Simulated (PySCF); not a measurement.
**SVWN5/6-31G run of H2O (water)**

Aim: the vertical ionisation energy of H2O (water) at SVWN5/6-31G, from 2 runs. 

Program for the calculation: PySCF 2.14.0.

8 further runs of the same task are left out: 8 set aside as unsound or not needed.

**Measured values to compare with.**

NIST CCCBDB quotes, for the gas: dipole moment 1.85 D.

How close the calculation comes is told below.

## (1) The system as given

H2O: 3 atoms, total charge 0, spin state singlet. As SMILES, `O`. Geometry: relaxed at PBE0-D4/def2-TZVP.

Bond lengths: O1–H2 0.960 Å, O1–H3 0.960 Å. Angles: H2–O1–H3 105.1°.

## (2) A single-point energy at SVWN5/6-31G

Contents of job.py:

```python
from pyscf import gto, dft

molecule = gto.Mole()
molecule.atom = '''
O     -0.572020     0.378323    -0.265695
H      0.881557     1.036326     0.595831
H     -0.309537    -1.414649    -0.330135
'''
molecule.max_memory = 1860
molecule.spin = 0
molecule.verbose = 4
molecule.basis = '6-31g'
molecule.unit = 'bohr'
molecule.build()

mf = dft.RKS(molecule)
mf.xc = 'svwn'
mf.conv_tol = 1e-10
mf.grids.level = 5
mf.kernel()
if not mf.converged:
    mf = mf.newton().run(mf.mo_coeff, mf.mo_occ)

e_tot = mf.e_tot
print('E = %.10f Eh' % e_tot)
```

On the command line:

```sh
$ OMP_NUM_THREADS=1 python job.py
```

The program printed:

```text
PySCF version 2.14.0

[INPUT] num. atoms = 3
[INPUT] num. electrons = 10
[INPUT] charge = 0
[INPUT] spin (= nelec alpha-beta = 2S) = 0
[INPUT] symmetry False subgroup None
[INPUT] Mole.unit = bohr
[INPUT] Symbol           X                Y                Z      unit          X                Y                Z       unit  Magmom
[INPUT]  1 O     -0.302699948190   0.200199909967  -0.140599739055 AA   -0.572020000000   0.378323000000  -0.265695000000 Bohr   0.0
[INPUT]  2 H      0.466499874527   0.548400102284   0.315300186760 AA    0.881557000000   1.036326000000   0.595831000000 Bohr   0.0
[INPUT]  3 H     -0.163799926337  -0.748600012251  -0.174699918527 AA   -0.309537000000  -1.414649000000  -0.330135000000 Bohr   0.0

nuclear repulsion = 9.17130155199795
number of shells = 9
number of NR pGTOs = 30
number of NR cGTOs = 13
basis = 6-31g
ecp = {}

******** <class 'pyscf.dft.rks.RKS'> ********
method = RKS
initial guess = minao
damping factor = 0
level_shift factor = 0
DIIS = <class 'pyscf.scf.diis.CDIIS'>
diis_start_cycle = 1
diis_space = 8
diis_damp = 0
SCF conv_tol = 1e-10
SCF conv_tol_grad = None
SCF max_cycles = 50
direct_scf = True
direct_scf_tol = 1e-13
XC library pyscf.dft.libxc version 7.0.0
    S. Lehtola, C. Steigemann, M. J.T. Oliveira, and M. A.L. Marques.,  SoftwareX 7, 1–5 (2018)
XC functionals = svwn
    P. A. M. Dirac.,  Math. Proc. Cambridge Philos. Soc. 26, 376 (1930)
    F. Bloch.,  Z. Phys. 57, 545 (1929)
    S. H. Vosko, L. Wilk, and M. Nusair.,  Can. J. Phys. 58, 1200 (1980)
radial grids:
    Treutler-Ahlrichs [JCP 102, 346 (1995); DOI:10.1063/1.469408] (M4) radial grids

becke partition: Becke, JCP 88, 2547 (1988); DOI:10.1063/1.454033
pruning grids: <function nwchem_prune>
grids dens level: 5
symmetrized grids: False
atomic radii adjust function: <function treutler_atomic_radii_adjust>
small_rho_cutoff = 0
Set gradient conv threshold to 1e-05
Initial guess from minao.
tot grids = 90064
init E= -75.8014753829808
  HOMO = -0.401823896162793  LUMO = 0.00919166723609455  gap/eV = 11.18430
cycle= 1 E= -75.7053653363313  delta_E= 0.0961  |g|= 0.771  |ddm|= 1.24
  HOMO = -0.0402033964864519  LUMO = 0.0948207175054789  gap/eV = 3.67419
cycle= 2 E= -75.4530618048166  delta_E= 0.252  |g|= 1.37  |ddm|= 1.65
  HOMO = -0.238335062962019  LUMO = 0.0314313140698401  gap/eV = 7.34072
cycle= 3 E= -75.8181081713187  delta_E= -0.365  |g|= 0.0246  |ddm|= 1.19
  HOMO = -0.229254723918784  LUMO = 0.0337559411921886  gap/eV = 7.15688
cycle= 4 E= -75.818263532307  delta_E= -0.000155  |g|= 0.00269  |ddm|= 0.0358
  HOMO = -0.229908931277016  LUMO = 0.0330774762318546  gap/eV = 7.15622
cycle= 5 E= -75.8182648497052  delta_E= -1.32e-06  |g|= 0.00026  |ddm|= 0.00139
  HOMO = -0.22996722729945  LUMO = 0.0330444582265288  gap/eV = 7.15691
cycle= 6 E= -75.818264862674  delta_E= -1.3e-08  |g|= 9.17e-06  |ddm|= 0.000191
  HOMO = -0.229969126490929  LUMO = 0.033043090214175  gap/eV = 7.15693
cycle= 7 E= -75.8182648626881  delta_E= -1.41e-11  |g|= 8.05e-07  |ddm|= 4.52e-06
  HOMO = -0.229969450023824  LUMO = 0.0330430438491849  gap/eV = 7.15693
Extra cycle  E= -75.8182648626879  delta_E= 1.85e-13  |g|= 1.45e-06  |ddm|= 1.69e-06
converged SCF energy = -75.8182648626879
E = -75.8182648627 Eh
```

Wall time 0.99 s (1 thread of Intel Xeon Platinum 8375C at 2.90GHz (Ice Lake), shared host); peak memory 0.13 GiB.

## (3) The doublet cation at the same level

Contents of run.py:

```python
from pyscf import gto, dft

mol = gto.M(
    atom=[
    ('O', (-0.302700, 0.200200, -0.140600)),
    ('H', (0.466500, 0.548400, 0.315300)),
    ('H', (-0.163800, -0.748600, -0.174700)),
],
    max_memory=1860,
    basis='6-31g',
    charge=1,
    spin=1,
    verbose=3,
)

ks = dft.UKS(mol, xc='svwn')
ks.conv_tol = 1e-10
ks.grids.level = 5
ks.kernel()
if not ks.converged:
    ks = ks.newton().run(ks.mo_coeff, ks.mo_occ)

etot = ks.e_tot
print(f'total energy: {etot:.8f} hartree')
```

On the command line:

```sh
$ OMP_NUM_THREADS=1 python run.py
```

The program printed:

```text
converged SCF energy = -75.351826609109  <S^2> = 0.75158632  2S+1 = 2.0015857
total energy: -75.35182661 hartree
```

Wall time 1.1 s (1 thread of Intel Xeon Platinum 8375C at 2.90GHz (Ice Lake), shared host); peak memory 0.13 GiB.

## (4) What came out

Level: SVWN5/6-31G.

| quantity | value |
| --- | --- |
| singlet H2O: total energy | -75.81826 Eh |
| singlet H2O: dipole moment | 2.52 D |
| singlet H2O: HOMO energy | -6.26 eV |
| singlet H2O: LUMO energy | 0.90 eV |
| singlet H2O: HOMO–LUMO gap | 7.16 eV |
| doublet cation: total energy | -75.35183 Eh |
| doublet cation: HOMO energy (highest over α and β) | -20.61 eV |
| doublet cation: LUMO energy (lowest over α and β) | -19.11 eV |
| doublet cation: ⟨S²⟩ | 0.752 |
| vertical ionisation energy (to the doublet cation) | 12.692 eV |

**Reading.** The vertical ionisation energy comes to 12.69 eV (1225 kJ/mol). The negative HOMO energy of the first species, 6.26 eV, lies 6.43 eV below that difference. Mulliken charges (singlet H2O) run from -0.73 on O1 to +0.37 on H2; they depend strongly on the basis. At SVWN5/6-31G: Experiment gives 1.85 D for the dipole moment (NIST CCCBDB), so the computed value is 0.67 D (36 %) too high. Mulliken charges (doublet cation) run from -0.06 on O1 to +0.53 on H2; they depend strongly on the basis.
